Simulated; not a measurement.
# NaS+ (triplet): trial inputs and their diagnosis at distance S1–Na2 = 3.428 Å

2 inputs are run for NaS+ (triplet) as typed; the log has to tell whether the result can be used and what must change.

Method: the settings change from run to run; program: unnamed code, Gaussian basis.

61 further runs of the same task are left out: 46 for a known fault of the program, 12 that didn't finish, 3 set aside as unsound or not needed.

## Step 1: The system

The geometry derives from a PBE0/def2-TZVP stationary point (not a proven minimum). One bond is set to the value named and the two fragments are kept rigid.

2 atoms, charge 1, spin multiplicity 3.

Atoms are counted from 1 here; the program's logs count them from 0.

No contacts short enough for the rule that draws bonds.

Coordinates:

```xyz
2
NaS
S     0.00000    0.00000    0.00000
Na    0.00000    0.00000    3.42800
```

## Step 2: Try 1

in.yaml

```yaml
crystal:
  periodic: [false, false, false]
  atoms:
    - {symbol: S, position_ang: [0.000000, 0.000000, 0.000000]}
    - {symbol: Na, position_ang: [0.000000, 0.000000, 3.428000]}
basis:
  gaussian: {orbitals: "6-31G*"}
total_charge: 1
magnetization: {spin_polarized: true, initial_magnetization: 6}
hamiltonian: {xc: {name: PBE0}}
correlation: {method: ccsd, electrons: all}
output: {forces: true}
```

Run with:

```
$ dft run in.yaml --threads 1 --pin off --events-out ev --progress --plain --max-ram 2393MiB
```

The program printed, shortened:

```text
Functional definition: PBE0
  name "PBE0"
  cite "Adamo & Barone, J. Chem. Phys. 110, 6158 (1999) doi:10.1063/1.478522"
  cite "Perdew, Burke & Ernzerhof, Phys. Rev. Lett. 77, 3865 (1996) doi:10.1103/PhysRevLett.77.3865"
  parent pbe
[...]
325 factors; integrals over basis functions are off by at most 4.3e-4 eV
[...]
mean field -15209.22730226 eV, -558.9287941736 hartree, gradient 3.2e-6 eV, S^2 12.000033; 9 other end points of the search recorded, 0 dependent functions left out
reference -15190.24806289 eV, -558.2313199911 hartree; 16, 10 occupied and 22, 28 virtual orbitals, 325 factors
second order -1.02676596 eV of doubles, -0.09244588 eV of singles
cycle   1  -1.26653025 eV  change   -1.5e-1 eV  update   3.3e-2
[...]
cycle  13  -1.32344455 eV  change    1.4e-8 eV  update   7.0e-8
[...]
Total energy: -15191.57150743 eV, -558.2799556812 hartree
Atom 0 at     0.000000     0.000000     0.000000 Å, force    -0.000000     0.000000    -0.494635 eV/Å
Atom 1 at     0.000000     0.000000     3.428000 Å, force     0.000000    -0.000000     0.494635 eV/Å
Dipole moment:     0.000000     0.000000    -1.764144 e Å
```

Wall time 11 s (1 thread of Arm Neoverse V1, shared host).

Diagnosis: The run converged, which proves nothing about the input. Far too many unpaired electrons are asked for. Its energy belongs to the state of multiplicity 7, not to the triplet that was meant. Cure: set initial_magnetization to that of the wanted state.

## Step 3: Try 2

in.yaml

```yaml
crystal:
  periodic: [false, false, false]
  atoms:
    - {symbol: S, position_ang: [0.000000, 0.000000, 0.000000]}
    - {symbol: Na, position_ang: [0.000000, 0.000000, 3.428000]}
basis:
  gaussian: {orbitals: STO-3G}
total_charge: 1
magnetization: {spin_polarized: false, initial_magnetization: 2}
correlation: {method: sc_nevpt2, electrons: outside_noble_gas, active_space: {window: {electrons: 8, orbitals: 2}}}
accuracy: high
```

The command is unchanged.

The program printed:

```text
Functional definition: HF
  name "HF"
  cite "Fock, Z. Phys. 61, 126 (1930) doi:10.1007/BF01340294"
  parent pbe
  exchange = exact_x
  correlation = 0
274 factors; integrals over basis functions are off by at most 5.9e-8 eV
mean field evaluation 1: about -15045.6722 eV, gradient 9.5e0 eV
mean field evaluation 2: about -15045.6742 eV, gradient 9.5e0 eV
mean field evaluation 4: about -15045.8589 eV, gradient 2.5e-1 eV
mean field evaluation 8: about -15045.8596 eV, gradient 8.2e-5 eV
mean field evaluation 16: about -15045.6060 eV, gradient 5.6e-7 eV
mean field evaluation 32: about -15045.8394 eV, gradient 1.8e-1 eV
mean field -15045.85955256 eV, -552.9251401066 hartree, gradient 7.5e-9 eV, S^2 2.000000; 7 other end points of the search recorded, 0 dependent functions left out
reference -15045.85955256 eV, -552.9251401066 hartree; 14, 12 occupied and 4, 6 virtual orbitals, 274 factors
Error: 8 electrons in 2 orbitals form no window around the highest filled level of the reference
```

It took 0.15 s on 1 thread of Arm Neoverse V1, shared host.

Diagnosis: The run stopped with an error. The active window can't be built from these electrons and orbitals. Fix: choose counts that fit the spin, the electrons and the basis.

## Step 4: How the runs ended

| try | level | ended | cause | time |
| --- | --- | --- | --- | --- |
| 1 | CCSD/6-31G* | converged | far too many unpaired electrons are asked for | 11 s |
| 2 | NEVPT2(8,2)/STO-3G | stopped by an error | the active window can't be built from these electrons and orbitals | 0.15 s |

1 converged, 1 stopped by an error. The input that converges on a wrong geometry or spin is the dangerous one: no error points at it, so geometry and ⟨S²⟩ have to be checked.
